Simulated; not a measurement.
# SiNH₂ (doublet): one geometry, many settings at a displaced geometry (v2)

What do other methods and options give for SiNH₂ (doublet) at this geometry, and how long do they take?

The runs use an electronic-structure code, Gaussian basis; the settings change from run to run.

19 further runs of the same task are left out: 8 that didn't finish, 11 set aside as unsound or not needed.

## (1) The system

The geometry is a PBE0/def2-TZVP stationary point (not a proven minimum) with its atoms shifted at random (size 0.100 Å).

4 atoms, charge 0, spin multiplicity 2.

Atoms are counted from 1 here; the program's logs count them from 0.

Bond lengths: Si1–N2 1.634 Å, Si1–H3 1.466 Å, Si1–H4 1.561 Å. Angles: N2–Si1–H3 122.0°, N2–Si1–H4 121.6°, H3–Si1–H4 115.4°.

## (2) NEVPT2(1,3)/def2-mTZVP

The input, in.yaml:

```yaml
crystal:
  periodic: [false, false, false]
  atoms:
    - {symbol: Si, position_ang: [0.054491, -0.000297, 0.479479]}
    - {symbol: N, position_ang: [-0.110383, 0.008077, -1.146479]}
    - {symbol: H, position_ang: [-0.033763, 1.227246, 1.276669]}
    - {symbol: H, position_ang: [0.049346, -1.331211, 1.294883]}
basis:
  gaussian: {orbitals: def2-mTZVP}
magnetization: {spin_polarized: false, initial_magnetization: 1}
correlation: {method: sc_nevpt2, electrons: outside_noble_gas, active_space: {window: {electrons: 1, orbitals: 3}, states: [{multiplicity: 2, weights: [0.5, 0.5, 1]}]}}
```

The run is started by

```bash
dft run in.yaml --threads 1 --pin off --events-out ev --progress --plain --max-ram 2393MiB
```

Standard output:

```text
Functional definition: HF
  name "HF"
  cite "Fock, Z. Phys. 61, 126 (1930) doi:10.1007/BF01340294"
  parent pbe
  exchange = exact_x
  correlation = 0
745 factors; integrals over basis functions are off by at most 2.4e-7 eV
mean field evaluation 1: about -9367.9566 eV, gradient 3.5e1 eV
mean field evaluation 2: about -9367.9566 eV, gradient 3.5e1 eV
mean field evaluation 4: about -9372.7891 eV, gradient 3.5e0 eV
mean field evaluation 8: about -9372.9316 eV, gradient 2.5e-1 eV
mean field evaluation 16: about -9372.2859 eV, gradient 2.9e0 eV
mean field evaluation 32: about -9372.9311 eV, gradient 2.0e-1 eV
mean field -9372.93276515 eV, -344.4489259171 hartree, gradient 2.1e-6 eV, S^2 0.750000; 5 other end points of the search recorded, 0 dependent functions left out
reference -9372.93276515 eV, -344.4489259171 hartree; 12, 11 occupied and 35, 36 virtual orbitals, 745 factors
state -9371.83492006 eV, -344.4085808543 hartree
state -9369.01543929 eV, -344.3049668470 hartree
state -9366.27810358 eV, -344.2043716153 hartree
state -9371.83492006 eV, -344.4085808543 hartree; corrected -9379.45470699 eV, -344.6886028592 hartree
state -9369.01543929 eV, -344.3049668470 hartree; corrected -9374.68113613 eV, -344.5131773656 hartree
state -9366.27810358 eV, -344.2043716153 hartree; corrected -9372.10605730 eV, -344.4185449642 hartree
Total energy: -9374.58698943 eV, -344.5097175383 hartree
```

It took 1.3 s on 1 thread of Arm Neoverse V1, shared host.

From the report: 3 determinants; active occupations (of the averaged states) 0.50, 0.25, 0.25.

## (3) NEVPT2(1,10)/def2-SVP

The input, in.yaml:

```yaml
crystal:
  periodic: [false, false, false]
  atoms:
    - {symbol: Si, position_ang: [0.054491, -0.000297, 0.479479]}
    - {symbol: N, position_ang: [-0.110383, 0.008077, -1.146479]}
    - {symbol: H, position_ang: [-0.033763, 1.227246, 1.276669]}
    - {symbol: H, position_ang: [0.049346, -1.331211, 1.294883]}
basis:
  gaussian: {orbitals: def2-SVP, fitting: {mean_field: def2-universal-jkfit}}
magnetization: {spin_polarized: false, initial_magnetization: 1}
correlation: {method: sc_nevpt2, electrons: outside_noble_gas, active_space: {window: {electrons: 1, orbitals: 10}}}
scf: {lower_state_search: full}
```

Launched as before.

Standard output:

```text
Functional definition: HF
  name "HF"
  cite "Fock, Z. Phys. 61, 126 (1930) doi:10.1007/BF01340294"
  parent pbe
  exchange = exact_x
  correlation = 0
241 factors; integrals over basis functions are off by at most 4.0e-1 eV
mean field evaluation 1: about -9364.3924 eV, gradient 3.1e1 eV
mean field evaluation 2: about -9364.5601 eV, gradient 3.5e1 eV
mean field evaluation 4: about -9368.6136 eV, gradient 1.5e0 eV
mean field evaluation 8: about -9368.6294 eV, gradient 2.3e-6 eV
mean field evaluation 16: about -9367.4495 eV, gradient 3.6e-2 eV
mean field evaluation 32: about -9313.9263 eV, gradient 7.7e1 eV
mean field evaluation 64: about -9368.3769 eV, gradient 4.3e0 eV
mean field evaluation 96: about -9367.2794 eV, gradient 2.5e0 eV
mean field -9368.62937356 eV, -344.2907791931 hartree, gradient 2.3e-6 eV, S^2 0.750000; 10 other end points of the search recorded, 0 dependent functions left out
reference -9368.62937356 eV, -344.2907791931 hartree; 12, 11 occupied and 30, 31 virtual orbitals, 241 factors
state -9368.62937356 eV, -344.2907791931 hartree
state -9368.62937356 eV, -344.2907791931 hartree; corrected -9374.73212372 eV, -344.5150511252 hartree
WARN: 9 active orbitals are nearly empty or full. The corrections depend on them more than the energy does, and are more stable in an active space without them
Total energy: -9374.73212372 eV, -344.5150511252 hartree
```

It took 1.5 s on 1 thread of Arm Neoverse V1, shared host.

From the report: 10 determinants; active occupations 1.00, 0.00, 0.00, 0.00, 0.00, 0.00, 0.00, 0.00, 0.00, 0.00. The report marks this result as in doubt.

## (4) BCCD(T) on UHF/cc-pVDZ

The input, in.yaml:

```yaml
crystal:
  periodic: [false, false, false]
  atoms:
    - {symbol: Si, position_ang: [0.054491, -0.000297, 0.479479]}
    - {symbol: N, position_ang: [-0.110383, 0.008077, -1.146479]}
    - {symbol: H, position_ang: [-0.033763, 1.227246, 1.276669]}
    - {symbol: H, position_ang: [0.049346, -1.331211, 1.294883]}
basis:
  gaussian: {orbitals: cc-pVDZ}
magnetization: {spin_polarized: true, initial_magnetization: 1}
correlation: {method: bccd_t, electrons: outside_noble_gas, diis_vectors: 12}
```

Launched as before.

Standard output:

```text
Functional definition: HF
  name "HF"
  cite "Fock, Z. Phys. 61, 126 (1930) doi:10.1007/BF01340294"
  parent pbe
  exchange = exact_x
  correlation = 0
405 factors; integrals over basis functions are off by at most 1.3e-3 eV
mean field evaluation 1: about -9368.6792 eV, gradient 2.3e1 eV
mean field evaluation 2: about -9368.7239 eV, gradient 2.3e1 eV
mean field evaluation 4: about -9372.4671 eV, gradient 2.8e0 eV
mean field evaluation 8: about -9372.6532 eV, gradient 9.1e-1 eV
mean field evaluation 16: about -9372.9213 eV, gradient 8.5e-5 eV
mean field evaluation 32: about -9372.4333 eV, gradient 7.6e-1 eV
mean field evaluation 64: about -9372.4063 eV, gradient 8.2e-1 eV
mean field evaluation 96: about -9372.9213 eV, gradient 1.5e-2 eV
mean field evaluation 128: about -9372.5672 eV, gradient 1.1e0 eV
mean field evaluation 160: about -9368.7410 eV, gradient 1.3e1 eV
mean field evaluation 192: about -9371.3239 eV, gradient 5.9e-4 eV
mean field evaluation 224: about -9370.9907 eV, gradient 1.0e-1 eV
mean field evaluation 256: about -9370.1504 eV, gradient 7.7e0 eV
mean field evaluation 288: about -9367.7416 eV, gradient 3.5e0 eV
mean field evaluation 320: about -9366.0849 eV, gradient 6.4e0 eV
mean field evaluation 352: about -9370.0100 eV, gradient 5.3e0 eV
mean field evaluation 384: about -9370.5781 eV, gradient 1.2e0 eV
mean field evaluation 416: about -9370.4139 eV, gradient 2.7e-1 eV
mean field evaluation 448: about -9370.4162 eV, gradient 2.5e-1 eV
mean field evaluation 480: about -9369.4743 eV, gradient 1.6e-2 eV
mean field evaluation 512: about -9368.3784 eV, gradient 9.4e-4 eV
mean field evaluation 544: about -9368.7279 eV, gradient 3.5e0 eV
mean field evaluation 576: about -9368.7025 eV, gradient 7.0e-2 eV
mean field evaluation 608: about -9370.9922 eV, gradient 6.8e-4 eV
mean field -9372.92134815 eV, -344.4485063504 hartree, gradient 9.6e-6 eV, S^2 1.248576; 10 other end points of the search recorded, 0 dependent functions left out
determinant -9372.92134815 eV, -344.4485063504 hartree, with singles and doubles -9379.72581396 eV, -344.6985658566 hartree
determinant -9371.32391699 eV, -344.3898018380 hartree, with singles and doubles -9378.23442626 eV, -344.6437583696 hartree
determinant -9370.99217368 eV, -344.3776104962 hartree, with singles and doubles -9377.89785637 eV, -344.6313896543 hartree
determinant -9370.41643591 eV, -344.3564525233 hartree, with singles and doubles -9376.37755166 eV, -344.5755194866 hartree
determinant -9369.47424981 eV, -344.3218278228 hartree, with singles and doubles -9375.43222809 eV, -344.5407794860 hartree
6 core orbitals not correlated: weight in the atoms' cores, before any rotation towards them, 1.000 or more for the frozen orbitals, at most 0.000 for the correlated occupied ones
reference -9372.92134815 eV, -344.4485063504 hartree; 6, 5 occupied and 30, 31 virtual orbitals, 405 factors
second order -5.49642159 eV of doubles, -0.00000000 eV of singles
cycle   1  -6.79384305 eV  change    1.1e-2 eV  update   4.7e-2
cycle   2  -6.82204506 eV  change   -2.8e-2 eV  update   1.9e-2
cycle   3  -6.80871903 eV  change    1.3e-2 eV  update   1.4e-2
cycle   4  -6.79949064 eV  change    9.2e-3 eV  update   1.0e-2
cycle   5  -6.80111781 eV  change   -1.6e-3 eV  update   5.8e-3
cycle   6  -6.79934410 eV  change    1.8e-3 eV  update   2.4e-3
cycle   7  -6.80010647 eV  change   -7.6e-4 eV  update   9.3e-4
cycle   8  -6.80064713 eV  change   -5.4e-4 eV  update   4.2e-4
cycle   9  -6.80058834 eV  change    5.9e-5 eV  update   2.0e-4
cycle  10  -6.80067777 eV  change   -8.9e-5 eV  update   9.6e-5
cycle  11  -6.80067853 eV  change   -7.6e-7 eV  update   3.6e-5
cycle  12  -6.80068582 eV  change   -7.3e-6 eV  update   1.7e-5
cycle  13  -6.80069865 eV  change   -1.3e-5 eV  update   9.8e-6
cycle  14  -6.80070323 eV  change   -4.6e-6 eV  update   5.2e-6
perturbative correction -0.29676962 eV, -0.0109060825 hartree
Total energy: -9380.01882101 eV, -344.7093336671 hartree
```

Wall time 5.5 s (1 thread of Arm Neoverse V1, shared host).

From the report: ⟨S²⟩ of the determinant 1.249 (pure doublet: 0.75); correlation -7.0975 eV; largest double amplitude 0.13.

## (5) NEVPT4(SD)(1,5)/STO-3G

The input, in.yaml:

```yaml
crystal:
  periodic: [false, false, false]
  atoms:
    - {symbol: Si, position_ang: [0.054491, -0.000297, 0.479479]}
    - {symbol: N, position_ang: [-0.110383, 0.008077, -1.146479]}
    - {symbol: H, position_ang: [-0.033763, 1.227246, 1.276669]}
    - {symbol: H, position_ang: [0.049346, -1.331211, 1.294883]}
basis:
  gaussian: {orbitals: STO-3G}
magnetization: {spin_polarized: false, initial_magnetization: 1}
hamiltonian: {pseudopotentials: {relativity: scalar}}
correlation: {method: fic_nevpt4_sd, electrons: outside_noble_gas, active_space: {window: {electrons: 1, orbitals: 5}}}
scf: {lower_state_search: light}
```

The command is unchanged.

Standard output:

```text
Functional definition: HF
  name "HF"
  cite "Fock, Z. Phys. 61, 126 (1930) doi:10.1007/BF01340294"
  parent pbe
  exchange = exact_x
  correlation = 0
184 factors; integrals over basis functions are off by at most 3.3e-5 eV
mean field evaluation 1: about -9270.9906 eV, gradient 2.8e1 eV
mean field evaluation 2: about -9271.0009 eV, gradient 2.8e1 eV
mean field evaluation 4: about -9274.9485 eV, gradient 1.5e0 eV
mean field evaluation 8: about -9274.9843 eV, gradient 1.6e-4 eV
mean field evaluation 16: about -9272.8833 eV, gradient 3.4e0 eV
mean field -9274.98271230 eV, -340.8493278679 hartree, gradient 7.3e-7 eV, S^2 0.750000; 0 other end points of the search recorded, 0 dependent functions left out
reference -9274.98271230 eV, -340.8493278679 hartree; 12, 11 occupied and 4, 5 virtual orbitals, 184 factors
state -9274.98271230 eV, -340.8493278679 hartree
state -9274.98271230 eV, -340.8493278679 hartree; corrected -9278.45638211 eV, -340.9769828789 hartree
Total energy: -9278.45638211 eV, -340.9769828789 hartree
Relativity: scalar
```

Wall time 0.21 s (1 thread of Arm Neoverse V1, shared host).

From the report: 5 determinants; active occupations 1.00, 0.00, 0.00, 0.00, 0.00.

## (6) CCSD on UHF/def2-mTZVP

The input, in.yaml:

```yaml
crystal:
  periodic: [false, false, false]
  atoms:
    - {symbol: Si, position_ang: [0.054491, -0.000297, 0.479479]}
    - {symbol: N, position_ang: [-0.110383, 0.008077, -1.146479]}
    - {symbol: H, position_ang: [-0.033763, 1.227246, 1.276669]}
    - {symbol: H, position_ang: [0.049346, -1.331211, 1.294883]}
basis:
  gaussian: {orbitals: def2-mTZVP, fitting: {mean_field: def2-universal-jkfit}}
magnetization: {spin_polarized: true, initial_magnetization: 1}
correlation: {method: ccsd, electrons: all, diis_vectors: 1}
```

Same command.

Standard output:

```text
Functional definition: HF
  name "HF"
  cite "Fock, Z. Phys. 61, 126 (1930) doi:10.1007/BF01340294"
  parent pbe
  exchange = exact_x
  correlation = 0
241 factors; integrals over basis functions are off by at most 7.4e-1 eV
mean field evaluation 1: about -9368.3691 eV, gradient 2.6e1 eV
mean field evaluation 2: about -9369.8029 eV, gradient 2.4e1 eV
mean field evaluation 4: about -9373.0674 eV, gradient 1.2e0 eV
mean field evaluation 8: about -9373.0167 eV, gradient 8.4e-1 eV
mean field evaluation 16: about -9372.8464 eV, gradient 4.4e0 eV
mean field evaluation 32: about -9372.9155 eV, gradient 8.3e-1 eV
mean field evaluation 64: about -9372.9301 eV, gradient 2.9e-1 eV
mean field evaluation 96: about -9369.8489 eV, gradient 9.8e0 eV
mean field evaluation 128: about -9371.8248 eV, gradient 3.5e-2 eV
mean field evaluation 160: about -9371.4896 eV, gradient 1.5e-1 eV
mean field evaluation 192: about -9371.4265 eV, gradient 3.0e0 eV
mean field evaluation 224: about -9370.0303 eV, gradient 5.7e-1 eV
mean field evaluation 256: about -9371.8241 eV, gradient 6.1e-2 eV
mean field evaluation 288: about -9370.9222 eV, gradient 3.0e0 eV
mean field evaluation 320: about -9372.4579 eV, gradient 3.1e0 eV
mean field evaluation 352: about -9370.1568 eV, gradient 2.0e0 eV
mean field evaluation 384: about -9369.0992 eV, gradient 3.1e0 eV
mean field evaluation 416: about -9369.1752 eV, gradient 4.2e-1 eV
mean field evaluation 448: about -9370.2106 eV, gradient 6.2e0 eV
mean field evaluation 480: about -9367.6271 eV, gradient 1.1e-2 eV
mean field -9373.40089453 eV, -344.4661293545 hartree, gradient 1.5e-6 eV, S^2 1.264990; 12 other end points of the search recorded, 0 dependent functions left out
determinant -9373.40089453 eV, -344.4661293545 hartree, with singles and doubles -9381.31576242 eV, -344.7569953849 hartree
determinant -9371.82464183 eV, -344.4082031363 hartree, with singles and doubles -9379.86744414 eV, -344.7037706696 hartree
determinant -9371.49374371 eV, -344.3960428546 hartree, with singles and doubles -9379.51579369 eV, -344.6908477541 hartree
determinant -9371.21205177 eV, -344.3856908669 hartree, with singles and doubles -9379.44705799 eV, -344.6883217634 hartree
determinant -9370.95318753 eV, -344.3761777816 hartree, with singles and doubles -9378.02928378 eV, -344.6362195225 hartree
determinant -9370.01186526 eV, -344.3415848260 hartree, with singles and doubles -9377.08700100 eV, -344.6015912689 hartree
reference -9373.40089453 eV, -344.4661293545 hartree; 12, 11 occupied and 35, 36 virtual orbitals, 241 factors
second order -6.66355277 eV of doubles, -0.00000000 eV of singles
cycle   1  -7.91778822 eV  change   -2.9e-3 eV  update   5.4e-3
cycle   2  -7.92404656 eV  change   -6.3e-3 eV  update   4.0e-3
cycle   3  -7.92810032 eV  change   -4.1e-3 eV  update   2.5e-3
cycle   4  -7.93029729 eV  change   -2.2e-3 eV  update   1.4e-3
cycle   5  -7.93253599 eV  change   -2.2e-3 eV  update   9.5e-4
cycle   6  -7.93414080 eV  change   -1.6e-3 eV  update   7.0e-4
cycle   7  -7.93564811 eV  change   -1.5e-3 eV  update   4.8e-4
cycle   8  -7.93630562 eV  change   -6.6e-4 eV  update   3.3e-4
cycle   9  -7.93686741 eV  change   -5.6e-4 eV  update   2.2e-4
cycle  10  -7.93709848 eV  change   -2.3e-4 eV  update   1.6e-4
cycle  11  -7.93739472 eV  change   -3.0e-4 eV  update   1.2e-4
cycle  12  -7.93755116 eV  change   -1.6e-4 eV  update   8.5e-5
cycle  13  -7.93771497 eV  change   -1.6e-4 eV  update   5.7e-5
cycle  14  -7.93777583 eV  change   -6.1e-5 eV  update   4.0e-5
cycle  15  -7.93784427 eV  change   -6.8e-5 eV  update   2.8e-5
cycle  16  -7.93787690 eV  change   -3.3e-5 eV  update   2.1e-5
cycle  17  -7.93791840 eV  change   -4.2e-5 eV  update   1.5e-5
cycle  18  -7.93793755 eV  change   -1.9e-5 eV  update   1.1e-5
cycle  19  -7.93795671 eV  change   -1.9e-5 eV  update   7.1e-6
cycle  20  -7.93796381 eV  change   -7.1e-6 eV  update   5.0e-6
cycle  21  -7.93797267 eV  change   -8.9e-6 eV  update   3.6e-6
Total energy: -9381.33886719 eV, -344.7578444695 hartree
```

Wall time 12 s (1 thread of Arm Neoverse V1, shared host).

From the report: ⟨S²⟩ of the determinant 1.265 (pure doublet: 0.75); correlation -7.9380 eV; T1 0.050; largest double amplitude 0.11. The determinant is far from a pure spin state, so its energy mixes those of several spin states (harmless only where they are near-degenerate, as at dissociation).

## (7) MP2 on UHF/cc-pVDZ

in.yaml, as its differences from that of step 6:

```diff
@@ -8,4 +8,6 @@
 basis:
-  gaussian: {orbitals: def2-mTZVP, fitting: {mean_field: def2-universal-jkfit}}
+  gaussian: {orbitals: cc-pVDZ}
 magnetization: {spin_polarized: true, initial_magnetization: 1}
-correlation: {method: ccsd, electrons: all, diis_vectors: 1}
+correlation: {method: mp2, electrons: valence}
+scf: {lower_state_search: full}
+output: {forces: true}
```

The command is unchanged.

Standard output:

```text
Functional definition: HF
  name "HF"
  cite "Fock, Z. Phys. 61, 126 (1930) doi:10.1007/BF01340294"
  parent pbe
  exchange = exact_x
  correlation = 0
405 factors; integrals over basis functions are off by at most 1.3e-3 eV
mean field evaluation 1: about -9368.6792 eV, gradient 2.3e1 eV
mean field evaluation 2: about -9368.7239 eV, gradient 2.3e1 eV
mean field evaluation 4: about -9372.4671 eV, gradient 2.8e0 eV
mean field evaluation 8: about -9372.6532 eV, gradient 9.1e-1 eV
mean field evaluation 16: about -9372.9213 eV, gradient 8.5e-5 eV
mean field evaluation 32: about -9367.4524 eV, gradient 1.2e1 eV
mean field evaluation 64: about -9370.4158 eV, gradient 1.8e-1 eV
mean field evaluation 96: about -9372.4579 eV, gradient 3.2e-1 eV
mean field evaluation 128: about -9372.9208 eV, gradient 8.6e-2 eV
mean field evaluation 160: about -9366.6999 eV, gradient 6.6e0 eV
mean field -9372.92134815 eV, -344.4485063504 hartree, gradient 9.6e-6 eV, S^2 1.248576; 10 other end points of the search recorded, 0 dependent functions left out
6 core orbitals not correlated: weight in the atoms' cores, before any rotation towards them, 1.000 or more for the frozen orbitals, at most 0.000 for the correlated occupied ones
reference -9372.92134815 eV, -344.4485063504 hartree; 6, 5 occupied and 30, 31 virtual orbitals, 405 factors
second order -5.49642159 eV of doubles, -0.00000000 eV of singles
the calculation of the forces begins
Total energy: -9378.41776974 eV, -344.6504961181 hartree
Atom 0 at     0.054491    -0.000297     0.479479 Å, force    -0.612691    -1.373448     0.653178 eV/Å
Atom 1 at    -0.110383     0.008077    -1.146479 Å, force     0.191675     0.008579    -0.273807 eV/Å
Atom 2 at    -0.033763     1.227246     1.276669 Å, force     0.208050     0.216655     0.231548 eV/Å
Atom 3 at     0.049346    -1.331211     1.294883 Å, force     0.212965     1.148213    -0.610919 eV/Å
Dipole moment:     0.104311     0.016586     0.714858 e Å
```

Wall time 1.4 s (1 thread of Arm Neoverse V1, shared host).

From the report: ⟨S²⟩ of the determinant 1.249 (pure doublet: 0.75).

(Continued in part 2 of 2.)
